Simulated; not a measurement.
PbSe (rock salt, space group No. 225), DFT-r²SCAN with PAW potentials, all energies at zero smearing, with the estimated change up to a 700 eV cutoff added, with one set of potentials and settings (totals compare only within such a set). Cell of 2 atoms (1 Pb, 1 Se): -17400.334 eV.

```
element              reference phase  E (eV/atom)
-------  ---------------------------  -----------
Pb        Fm-3m, 1 atoms in the cell  -11920.8594
Se       P3_121, 3 atoms in the cell   -5478.1269
```

Formation energy per atom, worked out: (-17400.334 − 1×(-11920.8594) − 1×(-5478.1269))/2 = -0.674 eV/atom (-65 kJ per mol of atoms), at 0 K, without zero-point energy or fitted corrections.

Measured, for comparison: ΔH_f (eV/atom) -0.52 [room temperature; 298 K; as given in Amanda Wang, Ryan Kingsbury, Matthew McDermott et al., Scientific Reports (2021), doi:10.1038/s41598-021-94550-5] against -0.67. The calculation is for a static lattice.

The cell was relaxed with r²SCAN under the symmetry of its start. The volume moved by -16 % from the start of the relaxation. The references are the lowest solids computed at this level, not always the standard phases. Scalar-relativistic: spin–orbit coupling is off unless named, which matters more the heavier the elements.

Potentials: the later of the program's two PAW sets.
